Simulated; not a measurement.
Results of PBE (plane waves, PAW) for chalcopyrite CdSnP2.

Settings: plane-wave cutoff 520 eV, 8×8×8 k mesh, Fermi–Dirac smearing 0.01 eV, scalar-relativistic PAW data made under PBE.

The cell is scaled about its equilibrium volume (c/a stays at 1.959):

Shape and atoms are relaxed at each volume.

```
V (Å³/atom)  P (GPa)  direct gap at Γ (eV)
-----------  -------  --------------------
25.139          2.57                 0.433
25.663          1.21                 0.340
26.187          0.00                 0.250
26.711         -1.08                 0.163
27.234         -2.04                 0.079
```

A straight line through the gaps at Γ against ln V gives a volume deformation potential dE_g(Γ)/d ln V of -4.4 eV: the gap at Γ widens under compression.

Measured, for comparison: band gap 1.17 eV (temperature not stated, not corrected to a static lattice, direct or pseudo-direct at Γ; as tabulated in Ghosh et al. (2024), arXiv:2401.16805).

Note: the relaxation could not lower the start's symmetry, so the cell can be a saddle point above a distorted one; the bulk modulus comes from volumes at which shape and atoms were relaxed.

Spin–orbit coupling is not included.
